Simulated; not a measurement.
**Al2H (doublet): one geometry, many settings at distance Al1–Al2 = 3.331 Å**

Aim: run Al2H (doublet) at one geometry under a spread of methods and options, and see what each costs and gives.

The runs use an electronic-structure code, Gaussian basis; the settings change from run to run.

17 further runs of the same task are left out: 13 that didn't finish, 4 set aside as unsound or not needed.

## Step 1: The geometry

The geometry derives from a PBE0/def2-TZVP stationary point (not a proven minimum). One bond is set to the value named and the two fragments are kept rigid.

3 atoms, charge 0, spin multiplicity 2.

Atoms are counted from 1 here; the program's logs count them from 0.

Bond lengths: Al1–H3 1.619 Å.

## Step 2: CCSDT(Q) on ROHF/6-31G

Input file in.yaml:

```yaml
crystal:
  periodic: [false, false, false]
  atoms:
    - {symbol: Al, position_ang: [0.000000, 0.000000, 0.570590]}
    - {symbol: Al, position_ang: [0.000000, 0.000000, -2.760410]}
    - {symbol: H, position_ang: [0.000000, 0.000000, 2.189820]}
basis:
  gaussian: {orbitals: 6-31G}
magnetization: {spin_polarized: false, initial_magnetization: 1}
correlation: {method: ccsdt_q, electrons: outside_noble_gas}
scf: {lower_state_search: full}
```

Run with:

```console
$ dft run in.yaml --threads 1 --pin off --events-out ev --progress --plain --max-ram 2393MiB
```

The program printed:

```text
Functional definition: HF
  name "HF"
  cite "Fock, Z. Phys. 61, 126 (1930) doi:10.1007/BF01340294"
  parent pbe
  exchange = exact_x
  correlation = 0
538 factors; integrals over basis functions are off by at most 7.0e-8 eV
mean field evaluation 1: about -13177.4378 eV, gradient 6.6e0 eV
mean field evaluation 2: about -13177.4395 eV, gradient 6.6e0 eV
mean field evaluation 4: about -13178.0421 eV, gradient 9.8e-1 eV
mean field evaluation 8: about -13178.1165 eV, gradient 1.3e-1 eV
mean field evaluation 16: about -13177.9651 eV, gradient 2.9e0 eV
mean field evaluation 32: about -13178.1185 eV, gradient 1.3e-6 eV
mean field evaluation 64: about -13178.1148 eV, gradient 2.0e-1 eV
mean field evaluation 96: about -13177.0286 eV, gradient 2.9e-6 eV
mean field evaluation 128: about -13178.1185 eV, gradient 1.7e-6 eV
mean field evaluation 160: about -13178.1058 eV, gradient 3.3e-1 eV
mean field evaluation 192: about -13171.5361 eV, gradient 6.0e0 eV
mean field evaluation 224: about -13175.3189 eV, gradient 2.2e-1 eV
mean field evaluation 256: about -13176.1911 eV, gradient 7.2e0 eV
mean field evaluation 288: about -13175.3213 eV, gradient 2.0e-2 eV
mean field evaluation 320: about -13176.1815 eV, gradient 7.5e0 eV
mean field evaluation 352: about -13175.3213 eV, gradient 4.1e-4 eV
mean field -13178.11853716 eV, -484.2869237910 hartree, gradient 2.1e-6 eV, S^2 0.750000; 17 other end points of the search recorded, 0 dependent functions left out
mean field evaluation 384: about -13178.1273 eV, gradient 3.1e-2 eV
mean field evaluation 416: about -13176.3222 eV, gradient 1.5e-4 eV
determinant -13178.11853716 eV, -484.2869237910 hartree, with singles and doubles -13180.33122366 eV, -484.3682385199 hartree
determinant -13177.02856068 eV, -484.2468678941 hartree, with singles and doubles -13179.30016903 eV, -484.3303479614 hartree
determinant -13176.57483236 eV, -484.2301936860 hartree, with singles and doubles -13179.08682231 eV, -484.3225076139 hartree
determinant -13175.32130834 eV, -484.1841275280 hartree, with singles and doubles -13178.35765739 eV, -484.2957112975 hartree
10 core orbitals not correlated: weight in the atoms' cores, before any rotation towards them, 1.000 or more for the frozen orbitals, at most 0.000 for the correlated occupied ones
reference -13178.11853716 eV, -484.2869237910 hartree; 4, 3 occupied and 14, 15 virtual orbitals, 538 factors
second order -1.37548170 eV of doubles, -0.00506816 eV of singles
cycle   1  -1.84259496 eV  change   -4.6e-1 eV  update   9.1e-2
cycle   2  -2.19403239 eV  change   -3.5e-1 eV  update   5.1e-2
cycle   3  -2.22372672 eV  change   -3.0e-2 eV  update   2.7e-2
cycle   4  -2.25549341 eV  change   -3.2e-2 eV  update   2.0e-2
cycle   5  -2.28780544 eV  change   -3.2e-2 eV  update   1.4e-2
cycle   6  -2.28289763 eV  change    4.9e-3 eV  update   6.0e-3
cycle   7  -2.28430807 eV  change   -1.4e-3 eV  update   3.0e-3
cycle   8  -2.28659547 eV  change   -2.3e-3 eV  update   1.3e-3
cycle   9  -2.28607963 eV  change    5.2e-4 eV  update   7.4e-4
cycle  10  -2.28542769 eV  change    6.5e-4 eV  update   3.7e-4
cycle  11  -2.28549649 eV  change   -6.9e-5 eV  update   2.0e-4
cycle  12  -2.28557764 eV  change   -8.1e-5 eV  update   1.1e-4
cycle  13  -2.28571024 eV  change   -1.3e-4 eV  update   5.7e-5
cycle  14  -2.28572132 eV  change   -1.1e-5 eV  update   3.0e-5
cycle  15  -2.28570217 eV  change    1.9e-5 eV  update   1.7e-5
cycle  16  -2.28570450 eV  change   -2.3e-6 eV  update   9.8e-6
cycle  17  -2.28570505 eV  change   -5.5e-7 eV  update   5.5e-6
cycle  18  -2.28570776 eV  change   -2.7e-6 eV  update   3.2e-6
cycle  19  -2.28570793 eV  change   -1.7e-7 eV  update   2.3e-6
cycle  20  -2.28570607 eV  change    1.9e-6 eV  update   1.3e-6
cycle  21  -2.28570525 eV  change    8.2e-7 eV  update   5.2e-7
perturbative correction -0.00333241 eV, -0.0001224639 hartree
Total energy: -13180.40757482 eV, -484.3710443735 hartree
```

Run time: 3 s. Hardware: 1 thread of Arm Neoverse V2, shared host.

From the report: correlation -2.2890 eV; T1 0.070; largest double amplitude 0.15.

## Step 3: MP2 on UHF/def2-SVP

Input file in.yaml:

```yaml
crystal:
  periodic: [false, false, false]
  atoms:
    - {symbol: Al, position_ang: [0.000000, 0.000000, 0.570590]}
    - {symbol: Al, position_ang: [0.000000, 0.000000, -2.760410]}
    - {symbol: H, position_ang: [0.000000, 0.000000, 2.189820]}
basis:
  gaussian: {orbitals: def2-SVP}
magnetization: {spin_polarized: true, initial_magnetization: 1}
correlation: {method: mp2, electrons: outside_noble_gas}
output: {forces: true}
```

The command is unchanged.

The program printed:

```text
Functional definition: HF
  name "HF"
  cite "Fock, Z. Phys. 61, 126 (1930) doi:10.1007/BF01340294"
  parent pbe
  exchange = exact_x
  correlation = 0
369 factors; integrals over basis functions are off by at most 1.3e-3 eV
mean field evaluation 1: about -13173.9969 eV, gradient 5.8e0 eV
mean field evaluation 2: about -13173.9984 eV, gradient 5.8e0 eV
mean field evaluation 4: about -13174.7395 eV, gradient 9.0e-1 eV
mean field evaluation 8: about -13174.8941 eV, gradient 8.8e-2 eV
mean field evaluation 16: about -13172.5072 eV, gradient 2.4e0 eV
mean field evaluation 32: about -13174.8944 eV, gradient 3.9e-6 eV
mean field evaluation 64: about -13173.1195 eV, gradient 1.2e0 eV
mean field evaluation 96: about -13174.8887 eV, gradient 1.2e-1 eV
mean field evaluation 128: about -13173.2513 eV, gradient 1.6e0 eV
mean field -13174.89439567 eV, -484.1684387766 hartree, gradient 1.5e-6 eV, S^2 0.762734; 17 other end points of the search recorded, 0 dependent functions left out
10 core orbitals not correlated: weight in the atoms' cores, before any rotation towards them, 1.000 or more for the frozen orbitals, at most 0.000 for the correlated occupied ones
reference -13174.89439567 eV, -484.1684387766 hartree; 4, 3 occupied and 27, 28 virtual orbitals, 369 factors
second order -2.29833698 eV of doubles, -0.00000000 eV of singles
the calculation of the forces begins
Total energy: -13177.19273265 eV, -484.2529011029 hartree
Atom 0 at     0.000000     0.000000     0.570590 Å, force    -0.000000     0.000000    -0.606110 eV/Å
Atom 1 at     0.000000     0.000000    -2.760410 Å, force     0.000000    -0.000000     0.532752 eV/Å
Atom 2 at     0.000000     0.000000     2.189820 Å, force    -0.000000    -0.000000     0.073358 eV/Å
Dipole moment:     0.000000     0.000000     0.186231 e Å
```

Run time: 1.4 s. Hardware: 1 thread of Arm Neoverse V2, shared host.

From the report: ⟨S²⟩ of the determinant 0.763 (pure doublet: 0.75).

## Step 4: HF/STO-3G

Changes to in.yaml since step 3:

```diff
@@ -7,5 +7,5 @@
 basis:
-  gaussian: {orbitals: def2-SVP}
+  gaussian: {orbitals: STO-3G}
 magnetization: {spin_polarized: true, initial_magnetization: 1}
-correlation: {method: mp2, electrons: outside_noble_gas}
-output: {forces: true}
+hamiltonian: {xc: hf}
+output: {forces: true, orbitals: {seedname: orbitals}}
```

Launched as before.

The program printed:

```text
Functional definition: HF
  name "HF"
  cite "Fock, Z. Phys. 61, 126 (1930) doi:10.1007/BF01340294"
  parent pbe
  exchange = exact_x
  correlation = 0
194 factors; integrals over basis functions are off by at most 6.5e-5 eV
mean field evaluation 1: about -13014.0655 eV, gradient 8.4e0 eV
mean field evaluation 2: about -13014.0736 eV, gradient 8.4e0 eV
mean field evaluation 4: about -13016.5563 eV, gradient 2.5e0 eV
mean field evaluation 8: about -13016.8830 eV, gradient 7.3e-3 eV
mean field evaluation 16: about -13016.7364 eV, gradient 4.1e-1 eV
mean field evaluation 32: about -13014.0458 eV, gradient 7.7e0 eV
mean field evaluation 64: about -13003.0969 eV, gradient 1.1e1 eV
mean field evaluation 96: about -13016.8499 eV, gradient 7.6e-1 eV
mean field evaluation 128: about -13002.2802 eV, gradient 1.2e1 eV
mean field -13016.88295978 eV, -478.3616256117 hartree, gradient 2.0e-5 eV, S^2 0.750225; 5 other end points of the search recorded, 0 dependent functions left out
the calculation of the forces begins
reference -13016.88295978 eV, -478.3616256117 hartree; 14, 13 occupied and 5, 6 virtual orbitals, 194 factors
Total energy: -13016.88295978 eV, -478.3616256117 hartree
Atom 0 at     0.000000     0.000000     0.570590 Å, force     0.000000     0.000000     1.015700 eV/Å
Atom 1 at     0.000000     0.000000    -2.760410 Å, force     0.000000    -0.000000     0.273266 eV/Å
Atom 2 at     0.000000     0.000000     2.189820 Å, force    -0.000000     0.000000    -1.288967 eV/Å
Dipole moment:    -0.000000     0.000000    -0.062265 e Å
```

Run time: 0.27 s. Hardware: 1 thread of Arm Neoverse V2, shared host.

From the report: ⟨S²⟩ of the determinant 0.750 (pure doublet: 0.75).

## Step 5: BCCD(T) on UHF/aug-cc-pVDZ

Changes to in.yaml since step 4:

```diff
@@ -7,5 +7,4 @@
 basis:
-  gaussian: {orbitals: STO-3G}
+  gaussian: {orbitals: aug-cc-pVDZ}
 magnetization: {spin_polarized: true, initial_magnetization: 1}
-hamiltonian: {xc: hf}
-output: {forces: true, orbitals: {seedname: orbitals}}
+correlation: {method: bccd_t, electrons: valence}
```

The command is unchanged.

The program printed:

```text
Functional definition: HF
  name "HF"
  cite "Fock, Z. Phys. 61, 126 (1930) doi:10.1007/BF01340294"
  parent pbe
  exchange = exact_x
  correlation = 0
629 factors; integrals over basis functions are off by at most 6.5e-4 eV
mean field evaluation 1: about -13178.3544 eV, gradient 6.3e0 eV
mean field evaluation 2: about -13178.3545 eV, gradient 6.3e0 eV
mean field evaluation 4: about -13179.3000 eV, gradient 9.8e-1 eV
mean field evaluation 8: about -13179.4273 eV, gradient 1.1e-1 eV
mean field evaluation 16: about -13179.4239 eV, gradient 3.0e-1 eV
mean field evaluation 32: about -13179.3669 eV, gradient 4.8e-1 eV
mean field evaluation 64: about -13178.2971 eV, gradient 5.0e0 eV
mean field evaluation 96: about -13178.9612 eV, gradient 2.8e0 eV
mean field evaluation 128: about -13179.4284 eV, gradient 1.9e-2 eV
mean field evaluation 160: about -13179.3634 eV, gradient 4.9e-1 eV
mean field evaluation 192: about -13177.8537 eV, gradient 1.0e-1 eV
mean field evaluation 224: about -13177.3343 eV, gradient 1.9e-1 eV
mean field evaluation 256: about -13177.4716 eV, gradient 3.3e0 eV
mean field evaluation 288: about -13177.4380 eV, gradient 6.2e-1 eV
mean field evaluation 320: about -13177.1601 eV, gradient 1.4e-1 eV
mean field evaluation 352: about -13175.7628 eV, gradient 2.8e0 eV
mean field evaluation 384: about -13179.4283 eV, gradient 3.9e-2 eV
mean field evaluation 416: about -13179.2649 eV, gradient 1.2e0 eV
mean field evaluation 448: about -13177.3305 eV, gradient 1.2e-1 eV
mean field evaluation 480: about -13176.9625 eV, gradient 1.6e0 eV
mean field evaluation 512: about -13177.1445 eV, gradient 4.8e-1 eV
mean field evaluation 544: about -13176.6333 eV, gradient 1.4e-1 eV
mean field evaluation 576: about -13176.7530 eV, gradient 1.9e0 eV
mean field evaluation 608: about -13177.3995 eV, gradient 1.7e0 eV
mean field evaluation 640: about -13174.3637 eV, gradient 6.1e0 eV
mean field evaluation 672: about -13179.3599 eV, gradient 4.8e-1 eV
mean field evaluation 704: about -13177.8573 eV, gradient 1.0e-2 eV
mean field evaluation 736: about -13176.0108 eV, gradient 2.8e0 eV
mean field evaluation 768: about -13176.7645 eV, gradient 1.1e-3 eV
mean field evaluation 800: about -13177.4932 eV, gradient 4.8e-3 eV
mean field evaluation 832: about -13177.4715 eV, gradient 1.0e-3 eV
mean field evaluation 864: about -13177.4812 eV, gradient 4.0e-1 eV
mean field evaluation 896: about -13176.5245 eV, gradient 2.0e-4 eV
mean field -13179.43021951 eV, -484.3351272285 hartree, gradient 3.8e-6 eV, S^2 0.840706; 23 other end points of the search recorded, 0 dependent functions left out
determinant -13179.43021951 eV, -484.3351272285 hartree, with singles and doubles -13182.98737544 eV, -484.4658502975 hartree
determinant -13178.40319733 eV, -484.2973848593 hartree, with singles and doubles -13182.05581607 eV, -484.4316161222 hartree
determinant -13177.85727933 eV, -484.2773227427 hartree, with singles and doubles -13181.68885729 eV, -484.4181306357 hartree
determinant -13177.60513822 eV, -484.2680567281 hartree, with singles and doubles -13180.90965803 eV, -484.3894955911 hartree
determinant -13177.49321172 eV, -484.2639435049 hartree, with singles and doubles -13180.81133791 eV, -484.3858823932 hartree
determinant -13177.47153266 eV, -484.2631468143 hartree, with singles and doubles -13180.67725004 eV, -484.3809547550 hartree
determinant -13177.33255087 eV, -484.2580393276 hartree, with singles and doubles -13180.97701931 eV, -484.3919710726 hartree
determinant -13177.18935713 eV, -484.2527770549 hartree, with singles and doubles -13180.80508077 eV, -484.3856524477 hartree
determinant -13177.16115862 eV, -484.2517407787 hartree, with singles and doubles -13180.29741904 eV, -484.3669962233 hartree
determinant -13176.76448829 eV, -484.2371634131 hartree, with singles and doubles -13180.74869726 eV, -484.3835803921 hartree
determinant -13176.63546323 eV, -484.2324218292 hartree, with singles and doubles -13179.98031949 eV, -484.3553430297 hartree
determinant -13176.52446838 eV, -484.2283428440 hartree, with singles and doubles -13179.94101907 eV, -484.3538987661 hartree
10 core orbitals not correlated: weight in the atoms' cores, before any rotation towards them, 1.000 or more for the frozen orbitals, at most 0.000 for the correlated occupied ones
reference -13179.43021951 eV, -484.3351272285 hartree; 4, 3 occupied and 49, 50 virtual orbitals, 629 factors
second order -2.48198446 eV of doubles, -0.00000000 eV of singles
cycle   1  -3.54575078 eV  change   -8.1e-2 eV  update   2.8e-2
cycle   2  -3.53397481 eV  change    1.2e-2 eV  update   1.2e-2
cycle   3  -3.52895388 eV  change    5.0e-3 eV  update   8.3e-3
cycle   4  -3.52759305 eV  change    1.4e-3 eV  update   5.9e-3
cycle   5  -3.52595948 eV  change    1.6e-3 eV  update   3.7e-3
cycle   6  -3.52494049 eV  change    1.0e-3 eV  update   1.6e-3
cycle   7  -3.52493503 eV  change    5.5e-6 eV  update   7.4e-4
cycle   8  -3.52508476 eV  change   -1.5e-4 eV  update   4.4e-4
cycle   9  -3.52505575 eV  change    2.9e-5 eV  update   3.0e-4
cycle  10  -3.52493605 eV  change    1.2e-4 eV  update   1.9e-4
cycle  11  -3.52488777 eV  change    4.8e-5 eV  update   1.0e-4
cycle  12  -3.52489398 eV  change   -6.2e-6 eV  update   4.9e-5
cycle  13  -3.52490156 eV  change   -7.6e-6 eV  update   2.6e-5
cycle  14  -3.52489822 eV  change    3.3e-6 eV  update   1.4e-5
cycle  15  -3.52489688 eV  change    1.3e-6 eV  update   7.5e-6
perturbative correction -0.13800809 eV, -0.0050717037 hartree
Total energy: -13183.09312449 eV, -484.4697365034 hartree
```

Wall time 14 s (1 thread of Arm Neoverse V2, shared host).

From the report: ⟨S²⟩ of the determinant 0.841 (pure doublet: 0.75); correlation -3.6629 eV; largest double amplitude 0.08.

## Step 6: CCSDT(Q)/B on ROHF/STO-3G

Input file in.yaml:

```yaml
crystal:
  periodic: [false, false, false]
  atoms:
    - {symbol: Al, position_ang: [0.000000, 0.000000, 0.570590]}
    - {symbol: Al, position_ang: [0.000000, 0.000000, -2.760410]}
    - {symbol: H, position_ang: [0.000000, 0.000000, 2.189820]}
basis:
  gaussian: {orbitals: STO-3G, fitting: {mean_field: def2-universal-jkfit}}
magnetization: {spin_polarized: false, initial_magnetization: 1}
correlation: {method: ccsdt_q_b, electrons: all}
```

Launched as before.

The program printed:

```text
Functional definition: HF
  name "HF"
  cite "Fock, Z. Phys. 61, 126 (1930) doi:10.1007/BF01340294"
  parent pbe
  exchange = exact_x
  correlation = 0
274 factors; integrals over basis functions are off by at most 7.0e-3 eV
mean field evaluation 1: about -13014.0992 eV, gradient 1.1e1 eV
mean field evaluation 2: about -13016.3858 eV, gradient 7.1e0 eV
mean field evaluation 4: about -13016.8906 eV, gradient 3.9e-1 eV
mean field evaluation 8: about -13016.8964 eV, gradient 3.2e-7 eV
mean field evaluation 16: about -13016.8930 eV, gradient 8.9e-1 eV
mean field evaluation 32: about -13016.8953 eV, gradient 1.3e-1 eV
mean field evaluation 64: about -13013.7349 eV, gradient 3.3e0 eV
mean field evaluation 96: about -13016.3859 eV, gradient 7.1e0 eV
mean field evaluation 128: about -13003.7442 eV, gradient 1.0e1 eV
mean field evaluation 160: about -13013.8400 eV, gradient 2.3e-1 eV
mean field -13016.89635879 eV, -478.3621180164 hartree, gradient 3.2e-7 eV, S^2 0.750000; 10 other end points of the search recorded, 0 dependent functions left out
mean field evaluation 192: about -13016.8568 eV, gradient 5.3e-1 eV
determinant -13016.89635879 eV, -478.3621180164 hartree, with singles and doubles -13019.05685609 eV, -478.4415148277 hartree
determinant -13016.45666003 eV, -478.3459593848 hartree, with singles and doubles -13018.69449141 eV, -478.4281981711 hartree
determinant -13013.83976792 eV, -478.2497903735 hartree, with singles and doubles -13016.72811988 eV, -478.3559353502 hartree
determinant -13016.89635879 eV, -478.3621180164 hartree, with singles and doubles -13019.05722131 eV, -478.4415282494 hartree
determinant -13016.45666003 eV, -478.3459593848 hartree, with singles and doubles -13018.69439720 eV, -478.4281947092 hartree
reference -13016.89635879 eV, -478.3621180164 hartree; 14, 13 occupied and 5, 6 virtual orbitals, 274 factors
second order -1.42463217 eV of doubles, -0.00095890 eV of singles
cycle   1  -1.84189391 eV  change   -4.2e-1 eV  update   7.4e-2
cycle   2  -2.17917434 eV  change   -3.4e-1 eV  update   3.4e-2
cycle   3  -2.17345984 eV  change    5.7e-3 eV  update   6.1e-3
cycle   4  -2.17573756 eV  change   -2.3e-3 eV  update   4.4e-3
cycle   5  -2.17919026 eV  change   -3.5e-3 eV  update   3.4e-3
cycle   6  -2.17911399 eV  change    7.6e-5 eV  update   2.2e-3
cycle   7  -2.17939455 eV  change   -2.8e-4 eV  update   1.1e-3
cycle   8  -2.18004191 eV  change   -6.5e-4 eV  update   5.5e-4
cycle   9  -2.18005132 eV  change   -9.4e-6 eV  update   5.5e-4
cycle  10  -2.17992857 eV  change    1.2e-4 eV  update   3.9e-4
cycle  11  -2.17991255 eV  change    1.6e-5 eV  update   1.3e-4
cycle  12  -2.17988741 eV  change    2.5e-5 eV  update   7.1e-5
cycle  13  -2.17993252 eV  change   -4.5e-5 eV  update   3.5e-5
cycle  14  -2.17994430 eV  change   -1.2e-5 eV  update   1.1e-5
cycle  15  -2.17994162 eV  change    2.7e-6 eV  update   4.4e-6
cycle  16  -2.17994075 eV  change    8.8e-7 eV  update   2.3e-6
perturbative correction -0.00131177 eV, -0.0000482066 hartree
Total energy: -13019.07761131 eV, -478.4422775679 hartree
```

Run time: 15 s. Hardware: 1 thread of Arm Neoverse V2, shared host; peak memory 0.7 GiB.

From the report: correlation -2.1813 eV; T1 0.006; largest double amplitude 0.09.

## Step 7: All runs side by side

Where basis and cores are those of an earlier FCI/6-31G run (-13180.4088 eV), and the state is the same kind, the miss against it is given.

```csv
level,correlated,functions,energy (eV),from FCI (meV),time
CCSDT(Q) on ROHF/6-31G,outside noble gas,28,-13180.4076,1.2,3 s
MP2 on UHF/def2-SVP,outside noble gas,41,-13177.1927,,1.4 s
HF/STO-3G,,19,-13016.8830,,0.27 s
BCCD(T) on UHF/aug-cc-pVDZ,valence,63,-13183.0931,,14 s
CCSDT(Q)/B on ROHF/STO-3G,all,19,-13019.0776,,15 s
```

## Step 8: Results

| quantity | value |
| --- | --- |
| runs | 5 |
| quickest | HF/STO-3G, 0.27 s |
| slowest | CCSDT(Q)/B on ROHF/STO-3G, 15 s |

Total energies in different bases, with other cores or another treatment of relativity can't be set against each other. CCSDT(Q)/B on ROHF/STO-3G took 54 times as long as HF/STO-3G; the jobs differ in more than the method.
